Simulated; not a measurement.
## CuCl: computed property card

CuCl:
```
CuCl
1.0
    0.00000     2.67873     2.67873
    2.67873     0.00000     2.67873
    2.67873     2.67873     0.00000
Cu Cl
1 1
Direct
  0.00000   0.00000   0.00000
  0.75000   0.75000   0.75000
```

Space group F-43m (No. 216), zinc blende; conventional cell a = b = c = 5.357 Å, α = β = γ = 90.00°.

Method: r²SCAN in a plane-wave PAW code. Structure relaxed to zero pressure with the same functional. Other levels are named where they apply.

### Cell and energy

- Volume per atom = 19.22 Å³
- Density = 4.28 g/cm³
- Formation energy from the elements (no fitted shifts) = -0.50 eV/atom

### Electronic structure

- Band gap: 0.97 eV (direct)
- Valence-band maximum: at Γ
- Conduction-band minimum: at Γ
- Electron effective mass: 0.27 mₑ (isotropic)
- Hole effective mass, band 1 of 3 at the edge: 1.5 along [100], 6.2 along [110], 3.0 along [111] (mₑ)
- Hole effective mass, band 2 of 3 at the edge: 1.5 along [100], 1.5 along [110], 3.0 along [111] (mₑ)
- Hole effective mass, band 3 of 3 at the edge: 0.61 along [100], 0.46 along [110], 0.43 along [111] (mₑ)
- HSE06 gap on the r²SCAN cell: 2.41 eV

### Mechanics

- Bulk modulus (Birch–Murnaghan fit) = 568 kbar
- Pressure derivative B′ = 5.0
- Elastic constants (relaxed ions, GPa) = C11 = 64.0, C12 = 53.3, C44 = 13.3
- Mechanical stability = stable (all eigenvalues of C positive)
- Hill bulk and shear moduli = 56.8 and 9.2 GPa
- Young's modulus = 26.3 GPa
- Poisson's ratio = 0.42
- Debye temperature from the elastic constants = 186 K
- Piezoelectric stress constants (proper, relaxed ions, C/m²) = e14 = e25 = e36 = -0.45

### Dielectric response

Electronic dielectric constant ε∞ (DFPT): 4.50
Static dielectric constant ε0 (ions relaxed, cell fixed): 6.95
Born charges (a third of the trace): Cu +1.03, Cl -1.03 e
Largest static χ(2) component: 80 pm/V

### Phonons

- Highest zone-centre frequency (without LO–TO term): 19.3 meV
- Zone-centre stability: no imaginary mode at Γ
- Dynamical stability on the path: stable (no imaginary branch)
- Zero-point energy: 25.7 meV/atom
- Vibrational entropy at 300 K: 42.7 J/(K·mol of atoms)

### Charges

- Bader charges = Cu +0.65, Cl -0.65 e

Measured values beside these (the calculation is for a static lattice, so differences also hold thermal and zero-point effects unless the basis says static lattice):

| quantity | measured | r²SCAN | basis and source |
|---|---|---|---|
| gap (eV) | 3.39 | 0.97; HSE06 2.41 | 0 K or low temperature; 2 K; as given in arXiv:1206.3780 |
| a (Å) | 5.409 | 5.357 | 0 K or low temperature; extrapolated to low temperature; as given in arXiv:1206.3780 |
| B₀ (GPa) | 38.1 | 56.8 | temperature not stated; as given in Abhijith M. Gopakumar, M. K. Gupta, R. Mittal et al., Physical Chemistry Chemical Physics (2017), arXiv:1612.07068 |
| ε∞ | 3.61 | 4.50 | room temperature; as given in Albert Feldman, Deane Horowitz, Journal of the Optical Society of America (1969), doi:10.1364/josa.59.001406 |
| ΔH_f (eV/atom) | -0.71 | -0.50 | room temperature; 298 K; as given in CRC Handbook of Chemistry and Physics, Standard Thermodynamic Properties of Chemical Substances |

Symmetry was held in the r²SCAN relaxation. No spin polarisation was allowed. Signs of piezoelectric constants follow the polarity of the cell as given. The references are the lowest solids computed at this level, not always the standard phases (solids in place of the gases).

Potentials: the later of the program's two PAW sets.
